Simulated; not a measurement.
**Property card for Sn**

Sn:
```xyz
2
Lattice="-2.9302 2.9302 1.6076 2.9302 -2.9302 1.6076 2.9302 2.9302 -1.6076" Properties=species:S:1:pos:R:3 pbc="T T T"
Sn     0.0000     2.9302     0.8038
Sn     0.0000     0.0000     0.0000
```

Space group I4_1/amd (No. 141), β-Sn type; conventional cell a = 5.8604 Å, b = 5.8604 Å, c = 3.2151 Å, α = 90.00°, β = 90.00°, γ = 90.00°.

Method: DFT-r²SCAN with PAW potentials. Structure relaxed to zero pressure with the same functional. Other levels are named where they apply.

Cell and energy:

- Volume per atom = 27.61 Å³
- Density = 7.14 g/cm³

Electronic structure:

- Electronic character = metallic (no gap)
- Density of states at the Fermi level = 0.44 states/eV per atom (mean over ±0.08 eV)
- Gap with spin–orbit coupling = none (metallic)

Mechanics:

* **Bulk modulus (Birch–Murnaghan fit)**: 53.8 GPa
* **Pressure derivative B′**: 4.9
* **Elastic constants (relaxed ions, GPa)**: C11 = 78.6, C12 = 54.8, C13 = 33.9, C33 = 83.7, C44 = 26.9, C66 = 31.0
* **Mechanical stability**: stable (all eigenvalues of C positive)
* **Hill bulk and shear moduli**: 53.8 and 23.4 GPa
* **Young's modulus**: 61.4 GPa
* **Poisson's ratio**: 0.31
* **Debye temperature from the elastic constants**: 200 K

Phonons:

* **Highest zone-centre frequency**: 15.7 meV
* **Zone-centre stability**: no imaginary mode at Γ

Measured values beside these (the calculation is for a static lattice, so differences also hold thermal and zero-point effects unless the basis says static lattice):

| quantity | measured | r²SCAN | basis and source |
|---|---|---|---|
| B₀ (GPa) | 57.0 | 53.8 | temperature not stated; as given in Tao Chen, Fengbo Yuan, Jianchuan Liu et al., Physical Review Materials (2023), arXiv:2209.05059 |
| C11 (GPa) | 75.3 | 78.6 | temperature not stated; as given in Daniel N. Blaschke, Journal of Physics and Chemistry of Solids (2018), arXiv:1804.01586 |
| C12 (GPa) | 61.6 | 54.8 | temperature not stated; as given in Daniel N. Blaschke, Journal of Physics and Chemistry of Solids (2018), arXiv:1804.01586 |
| C13 (GPa) | 44.0 | 33.9 | temperature not stated; as given in Daniel N. Blaschke, Journal of Physics and Chemistry of Solids (2018), arXiv:1804.01586 |
| C33 (GPa) | 95.5 | 83.7 | temperature not stated; as given in Daniel N. Blaschke, Journal of Physics and Chemistry of Solids (2018), arXiv:1804.01586 |
| C44 (GPa) | 21.9 | 26.9 | temperature not stated; as given in Daniel N. Blaschke, Journal of Physics and Chemistry of Solids (2018), arXiv:1804.01586 |

Symmetry was held in the r²SCAN relaxation. As this level gives no gap, shear constants depend on the k-mesh and smearing (Fermi–Dirac, 0.1 eV here). As this level gives no gap, phonon frequencies hold no LO–TO term and depend on the k-mesh and smearing (Fermi–Dirac, 0.1 eV here). Axis ratios of metals converge slowly with the k-mesh, so a and c are less sure than the volume. On the denser mesh and wider smearing of the elastic run this cell carries a stress of 0.5 GPa. Scalar-relativistic: spin–orbit coupling is off unless named, which matters more the heavier the elements.

Potentials: the earlier of the program's two PAW sets. The files were generated under PBE; for other functionals the program regenerates the frozen cores, and for LDA and PBEsol the local potential too.
